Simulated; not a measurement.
# CH₂N (doublet): inputs that go wrong at distance N1–C2 = 2.672 Å

2 inputs are run for CH₂N (doublet) as typed; the log has to tell whether the result can be used and what must change.

Computed with an electronic-structure code, Gaussian basis. Level: the settings change from run to run.

### Step 1. The system

The geometry derives from a PBE0/def2-TZVP stationary point (not a proven minimum). One bond is set to the value named and the two fragments are kept rigid.

4 atoms, charge 0, spin multiplicity 2.

Atoms are counted from 1 here; the program's logs count them from 0.

Bond lengths: C2–H3 1.099 Å, C2–H4 1.099 Å. Angles: H3–C2–H4 117.1°.

### Step 2. Attempt 1

The input, in.yaml:

```yaml
crystal:
  periodic: [false, false, false]
  atoms:
    - {symbol: N, position_ang: [0.000000, 0.000000, 1.378147]}
    - {symbol: C, position_ang: [0.000000, 0.000000, -1.293853]}
    - {symbol: H, position_ang: [0.000000, -0.937350, -1.866782]}
    - {symbol: H, position_ang: [0.000000, 0.937349, -1.866782]}
basis:
  gaussian: {orbitals: "6-31G*"}
magnetization: {spin_polarized: false, initial_magnetization: 1}
correlation: {method: mp2, frozen_orbitals: {"N": 20}}
accuracy: high
output: {forces: true}
```

On the command line:

```console
$ dft run in.yaml --threads 1 --pin off --events-out ev --progress --plain --max-ram 2393MiB
```

The program printed:

```text
Functional definition: HF
  name "HF"
  cite "Fock, Z. Phys. 61, 126 (1930) doi:10.1007/BF01340294"
  parent pbe
  exchange = exact_x
  correlation = 0
Error: "frozen_orbitals" has no count for C
```

It took 0.06 s on 1 thread of Intel Xeon 6975P-C, shared host.

Diagnosis: The run was refused. The frozen-orbital counts are incomplete or too large. To mend it, leave frozen_orbitals out, or give each element a count that its core has.

### Step 3. Attempt 2

The input, in.yaml:

```yaml
crystal:
  periodic: [false, false, false]
  atoms:
    - {symbol: N, position_ang: [0.000000, 0.000000, 1.378147]}
    - {symbol: C, position_ang: [0.000000, 0.000000, -1.293853]}
    - {symbol: H, position_ang: [0.000000, -0.937350, -1.866782]}
    - {symbol: H, position_ang: [0.000000, 0.937349, -1.866782]}
basis:
  gaussian: {orbitals: STO-3G}
magnetization: {spin_polarized: true, initial_magnetization: 2}
correlation: {method: ccsdt_q_b, electrons: all}
scf: {omitted_lower_state_checks: [cluster_reference]}
```

The command is unchanged.

The program printed:

```text
Error: a molecule whose nuclei and cores have a total charge of 15 cannot have a net charge of 0 together with 2 unpaired electrons
```

Wall time 0.03 s (1 thread of Intel Xeon 6975P-C, shared host).

Diagnosis: The run was refused. The number of unpaired electrons doesn't fit the electron count. To mend it, make charge and initial_magnetization agree.

### Step 4. Summary

```
attempt                     level    ended                                                            cause    time
      1        MP2 on ROHF/6-31G*  refused            the frozen-orbital counts are incomplete or too large  0.06 s
      2  CCSDT(Q)/B on UHF/STO-3G  refused  the number of unpaired electrons doesn't fit the electron count  0.03 s
```

2 refused.
